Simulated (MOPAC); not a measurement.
Job for MOPAC: AM1 on NH3 (SMILES N).

```
AM1 1SCF PRECISE CHARGE=0 THREADS=1
H3N

N     -0.14805537 1    -0.12973528 1     0.57902812 1
H      0.76523983 1    -0.07982703 1     0.14215747 1
H     -0.58445209 1    -0.98922504 1     0.26534908 1
H     -0.70112087 1     0.64117481 1     0.22264222 1
```

Output:

```
*******************************************************************************
 **                                                                           **
 **                              MOPAC v23.2.5                                **
 **                                                                           **
 *******************************************************************************
 ** MOPAC's Digital Object Identifier: https://doi.org/10.5281/zenodo.6511958 **
 **                                                                           **
 ** Please cite the open-source release paper for use of this MOPAC version:  **
 ** J. E. Moussa and J. J. P. Stewart (2026)                                  **
 ** MOPAC: An open-source semiempirical molecular orbital program             **
 ** J. Open Source Softw., 11(119), 8025, https://doi.org/10.21105/joss.08025 **
 *******************************************************************************

                              AM1 CALCULATION RESULTS

 *******************************************************************************
 *  AM1        - The AM1 Hamiltonian to be used
 *
 *
 *
 *                 CHARGE ON SYSTEM = 0
 *
 *
 *
 *  PRECISE    - TIGHTER CRITERIA TO BE USED
 *  1SCF       - DO 1 SCF AND THEN STOP
 *  THREADS=1  - MULTI-THREADING NOT USED
 *  T=         - A TIME OF 172800.0 SECONDS REQUESTED
 *  DUMP=N     - RESTART FILE WRITTEN EVERY 7200.0 SECONDS REQUESTED
 *******************************************************************************
AM1 1SCF PRECISE CHARGE=0 THREADS=1
 H3N

   ATOM   CHEMICAL          X               Y               Z
  NUMBER   SYMBOL      (ANGSTROMS)     (ANGSTROMS)     (ANGSTROMS)

     1       N         -0.14805537  *  -0.12973528  *   0.57902812  *
     2       H          0.76523983  *  -0.07982703  *   0.14215747  *
     3       H         -0.58445209  *  -0.98922504  *   0.26534908  *
     4       H         -0.70112087  *   0.64117481  *   0.22264222  *



          CARTESIAN COORDINATES

    NO.       ATOM           X           Y           Z

     1         N         -0.1481     -0.1297      0.5790
     2         H          0.7652     -0.0798      0.1422
     3         H         -0.5845     -0.9892      0.2653
     4         H         -0.7011      0.6412      0.2226

  H: (AM1): M.J.S. DEWAR ET AL, J. AM. CHEM. SOC. 107 3902-3909 (1985)
  N: (AM1): M.J.S. DEWAR ET AL, J. AM. CHEM. SOC. 107 3902-3909 (1985)

           Empirical Formula: H3 N  =     4 atoms



      MOLECULAR POINT GROUP   :   C3v


      RHF CALCULATION, NO. OF DOUBLY OCCUPIED LEVELS = 4


 -------------------------------------------------------------------------------
 AM1 1SCF PRECISE CHARGE=0 THREADS=1
 H3N



     1SCF WAS SPECIFIED, SO BFGS WAS NOT USED
     SCF FIELD WAS ACHIEVED


                              AM1 CALCULATION
                                                       MOPAC v23.2.5 Linux




          FINAL HEAT OF FORMATION =         -6.93083 KCAL/MOL =     -28.99860 KJ/MOL


          COSMO AREA              =         47.74 SQUARE ANGSTROMS
          COSMO VOLUME            =         30.04 CUBIC ANGSTROMS

          IONIZATION POTENTIAL    =         10.548307 EV
          HOMO LUMO ENERGIES (EV) =        -10.548  4.146
          NO. OF FILLED LEVELS    =          4
          MOLECULAR WEIGHT        =         17.0304         POINT GROUP:  C3v

          MOLECULAR DIMENSIONS (Angstroms)

            Atom       Atom       Distance
            H     4    H     2     1.63601
            H     3    H     2     1.41407
            H     2    N     1     0.37007


          SCF CALCULATIONS        =          1





   ATOM   CHEMICAL          X               Y               Z
  NUMBER   SYMBOL      (ANGSTROMS)     (ANGSTROMS)     (ANGSTROMS)

     1       N         -0.14805537  *  -0.12973528  *   0.57902812  *
     2       H          0.76523983  *  -0.07982703  *   0.14215747  *
     3       H         -0.58445209  *  -0.98922504  *   0.26534908  *
     4       H         -0.70112087  *   0.64117481  *   0.22264222  *

                             CARTESIAN COORDINATES

   1    N       -0.148055370    -0.129735280     0.579028120
   2    H        0.765239830    -0.079827030     0.142157470
   3    H       -0.584452090    -0.989225040     0.265349080
   4    H       -0.701120870     0.641174810     0.222642220


           Empirical Formula: H3 N  =     4 atoms



      MOLECULAR POINT GROUP   :   C3v


                  EIGENVALUES
 -32.48823 -15.76048 -15.73698 -10.54831   4.14576   5.93322   5.94855


              NET ATOMIC CHARGES AND DIPOLE CONTRIBUTIONS

  ATOM NO.   TYPE          CHARGE      No. of ELECS.   s-Pop       p-Pop
    1          N          -0.372866        5.3729     1.60765     3.76521
    2          H           0.124167        0.8758     0.87583
    3          H           0.124009        0.8760     0.87599
    4          H           0.124690        0.8753     0.87531
 DIPOLE           X         Y         Z       TOTAL
 POINT-CHG.    -0.046    -0.020    -0.661     0.663
 HYBRID        -0.087    -0.040    -1.242     1.246
 SUM           -0.133    -0.061    -1.903     1.909


          ATOMIC ORBITAL ELECTRON POPULATIONS

     Atom    s        px        py        pz
    1  N   1.60765   1.07041   1.06806   1.62675
    2  H   0.87583
    3  H   0.87599
    4  H   0.87531

 **********************
 *                    *
 * JOB ENDED NORMALLY *
 *                    *
 **********************




 == MOPAC DONE ==
```

The run finished.

Cost: roughly 0.020 core-seconds.
